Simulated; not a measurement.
With plane-wave PAW r²SCAN+D4, W in the bcc (W type) structure (Im-3m) relaxes to a = 3.163 Å.

Electronic character: metallic (no gap).

Measured, for comparison: a (Å) 3.160 [static lattice; 0 K; as given in Daniel Mejia-Rodriguez, S. B. Trickey, Physical review. B. (2018), arXiv:1807.09216] against 3.163. The calculation is for a static lattice.

The cell was relaxed with r²SCAN+D4 under the symmetry of its start. The run is not spin-polarised. The pairwise dispersion correction was not fitted to metals. Scalar-relativistic: spin–orbit coupling is off unless named, which matters more the heavier the elements.

Potentials: the earlier of the program's two PAW sets. The files were generated under PBE; for other functionals the program regenerates the frozen cores, and for LDA and PBEsol the local potential too.
